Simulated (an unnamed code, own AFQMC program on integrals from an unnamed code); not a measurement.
# PN (singlet): AFQMC on the coupled-cluster ladder at distance N1–P2 = 4.061 Å, 6-31G, part 3 of 3

unnamed code, Gaussian basis, and an in-house AFQMC program on its integrals; all values are calculated; 6-31G, frozen cores.

**17. CCSDT(Q) on UHF**

Contents of in.yaml:

```yaml
crystal:
  periodic: [false, false, false]
  atoms:
    - {symbol: N, position_ang: [0.000000, 0.000000, 0.000000]}
    - {symbol: P, position_ang: [0.000000, 0.000000, 4.061000]}
basis:
  gaussian: {orbitals: 6-31G}
magnetization: {spin_polarized: true, initial_magnetization: 0}
correlation: {method: ccsdt_q, electrons: outside_noble_gas}
```

On the command line:

```sh
$ dft run in.yaml --threads 1 --pin off --events-out ev --progress --plain --max-ram 16896MiB --backend cuda --devices 0, --max-vram 18GiB
```

What it wrote, cut to the lines that bear on the results:

```text
Functional definition: HF
  name "HF"
  cite "Fock, Z. Phys. 61, 126 (1930) doi:10.1007/BF01340294"
  parent pbe
[...]
432 factors; integrals over basis functions are off by at most 3.7e-8 eV
[...]
mean field -10750.51367320 eV, -395.0740905303 hartree, gradient 4.1e-6 eV, S^2 3.002418; 11 other end points of the search recorded, 0 dependent functions left out
[...]
reference -10750.51367320 eV, -395.0740905303 hartree; 5, 5 occupied and 11, 11 virtual orbitals, 432 factors
second order -1.04380852 eV of doubles, -0.00000000 eV of singles
cycle   1  -1.26703546 eV  change   -2.2e-1 eV  update   3.3e-2
[...]
cycle  80  -1.36863250 eV  change   -4.5e-8 eV  update   4.8e-7
perturbative correction -0.00029116 eV, -0.0000107001 hartree
Total energy: -10751.88259687 eV, -395.1243975471 hartree
```

It took 7 s on 1 × NVIDIA H100 80GB HBM3 with 1 thread of AMD EPYC 7R13 (Zen 3), shared host; peak host memory 1.5 GiB.

From the report: ⟨S²⟩ of the determinant 3.002 (pure singlet: 0.00); correlation -1.3689 eV; T1 0.005; largest double amplitude 0.07. The determinant is far from a pure spin state, so its energy mixes those of several spin states (harmless only where they are near-degenerate, as at dissociation).

**18. CCSDTQ on UHF**

in.yaml: that of step 17 with these lines changed.

```diff
@@ -8,2 +8,2 @@
 magnetization: {spin_polarized: true, initial_magnetization: 0}
-correlation: {method: ccsdt_q, electrons: outside_noble_gas}
+correlation: {method: ccsdtq, electrons: outside_noble_gas}
```

Launched as before.

What it wrote, cut to the lines that bear on the results:

```text
Functional definition: HF
  name "HF"
  cite "Fock, Z. Phys. 61, 126 (1930) doi:10.1007/BF01340294"
  parent pbe
[...]
432 factors; integrals over basis functions are off by at most 3.7e-8 eV
[...]
mean field -10750.51367320 eV, -395.0740905303 hartree, gradient 4.1e-6 eV, S^2 3.002418; 11 other end points of the search recorded, 0 dependent functions left out
[...]
6 core orbitals not correlated: weight in the atoms' cores, before any rotation towards them, 1.000 or more for the frozen orbitals, at most 0.000 for the correlated occupied ones
reference -10750.51367320 eV, -395.0740905303 hartree; 5, 5 occupied and 11, 11 virtual orbitals, 432 factors
second order -1.04380852 eV of doubles, -0.00000000 eV of singles
cycle   1  -1.26703578 eV  change   -2.2e-1 eV  update   3.3e-2
[...]
cycle 113  -1.36950510 eV  change    8.6e-8 eV  update   1.2e-6
Total energy: -10751.88317831 eV, -395.1244189146 hartree
```

Wall time 72 s (1 × NVIDIA H100 80GB HBM3 with 1 thread of AMD EPYC 7R13 (Zen 3), shared host); peak host memory 1.5 GiB.

From the report: ⟨S²⟩ of the determinant 3.002 (pure singlet: 0.00); correlation -1.3695 eV; T1 0.006; largest double amplitude 0.14. The determinant is far from a pure spin state, so its energy mixes those of several spin states (harmless only where they are near-degenerate, as at dissociation).

**19. Phaseless AFQMC, CISD trial on UHF**

It reads the integrals that the CCSD(T) run on this determinant wrote.

On the command line:

```sh
$ afqmc ham --method phaseless --trial cisd --walkers 4000 --populations 20 --least-time 60 --time-step 0.005 --steps-per-block 50 --equilibration-blocks 40 --max-blocks 4000 --target-error 0.00038 --factor-cut 1e-05 --start spin_pure --seed 9573 --release-times 0.24,0.51,0.99,1.62,2.4 --release-step 0.03 --release-every 3 --taylor-order 6
```

What it wrote:

```text
orbitals 16  electrons 5 5  factors 69 of 272
reference energy -395.07408996 Eh
CCSD correlation -0.04990803 Eh in 21 cycles, weight of the determinant in the CISD state 0.9742
energy of the start -395.123096 Eh
 block  time / (1/Eh)  mean weight  energy / Eh
     1     0.250  0.9999  -395.123263
     2     0.500  0.9999  -395.123572
     3     0.750  1.0000  -395.123873
     4     1.000  1.0000  -395.124069
     5     1.250  0.9999  -395.124137
     6     1.500  0.9999  -395.124259
     7     1.750  1.0000  -395.124365
     8     2.000  1.0000  -395.124365
     9     2.250  1.0001  -395.124459
    10     2.500  1.0002  -395.124418
    11     2.750  1.0000  -395.124419
    13     3.250  0.9997  -395.124519
    15     3.750  1.0000  -395.124531
    17     4.250  1.0000  -395.124570
    19     4.750  0.9997  -395.124592
    21     5.250  1.0001  -395.124597
    23     5.750  0.9999  -395.124669
    25     6.250  1.0001  -395.124514
    27     6.750  1.0000  -395.124505
    29     7.250  1.0001  -395.124612
    31     7.750  0.9999  -395.124565
    33     8.250  1.0001  -395.124487
    35     8.750  0.9999  -395.124545
    37     9.250  0.9999  -395.124419
    39     9.750  0.9997  -395.124454
    41    10.250  1.0001  -395.124507
    43    10.750  1.0000  -395.124521
    45    11.250  0.9998  -395.124569
    47    11.750  1.0001  -395.124532
    49    12.250  1.0001  -395.124596
    51    12.750  0.9999  -395.124581
    53    13.250  1.0000  -395.124391
    55    13.750  1.0001  -395.124485
    57    14.250  0.9998  -395.124537
    59    14.750  1.0001  -395.124458
    61    15.250  1.0001  -395.124428
    63    15.750  1.0000  -395.124507
    65    16.250  0.9998  -395.124434
    67    16.750  1.0002  -395.124427
    69    17.250  0.9997  -395.124366
    71    17.750  0.9999  -395.124444
    73    18.250  1.0000  -395.124421
    75    18.750  0.9999  -395.124500
    77    19.250  1.0000  -395.124559
    79    19.750  1.0002  -395.124505
    81    20.250  1.0000  -395.124414
    83    20.750  0.9999  -395.124393
    85    21.250  0.9998  -395.124396
    87    21.750  0.9999  -395.124465
    89    22.250  1.0001  -395.124445
error from the spread of 20 populations
released: time / (1/Eh)  energy / Eh  error  mean overlap
  0.24  -395.124491  0.000013  0.9999
  0.51  -395.124494  0.000010  0.9993
  0.99  -395.121169  0.003305  0.9979
  1.62  -395.124486  0.000010  1.0012
  2.40  -395.124510  0.000010  1.0003
energy -395.124473 +/- 0.000017 Eh
```

Energy -10751.8847 ± 0.0005 eV. Caveats: constraint bias not in the error.

**20. AFQMC on the ladder**

The full CI on restricted orbitals is not used as the yardstick for these unrestricted rows.

On the UHF determinant, counted from CCSDTQ (a yardstick, not exact):

| level | energy (eV) | from CCSDTQ (meV) | statistical error (meV) |
| --- | --- | --- | --- |
| HF | -10750.5137 | +1369.5 |  |
| MP2 | -10751.5575 | +325.7 |  |
| CCSD | -10751.8717 | +11.5 |  |
| CCSD(T) | -10751.8791 | +4.0 |  |
| CCSDT(Q) | -10751.8826 | +0.6 |  |
| CCSDTQ | -10751.8832 | 0.0 |  |
| Phaseless AFQMC, CISD trial, step 0.005, 4000 walkers | -10751.8847 | -1.5 | 0.5 |

The functionals' totals stand on their own zeros and serve differences with other points: PBE -10764.539 eV; r2SCAN -10769.624 eV; PBE0 -10765.824 eV; B3LYP -10771.330 eV; wB97M-V -10770.006 eV; B2PLYP -10765.531 eV.

**21. Summary of results**

The summary covers parts 1 to 3.

| quantity | value |
| --- | --- |
| CCSD(T) on UHF from CCSDTQ | +4.0 meV |
| Phaseless AFQMC, CISD trial on UHF from CCSDTQ | -1.5 ± 0.5 meV |

On UHF the phaseless walk with the CISD trial lies -1.5 meV from CCSDTQ, 3 times its error bar. Error bars are statistical and leave out the constraint, the time step and what remains of the start.
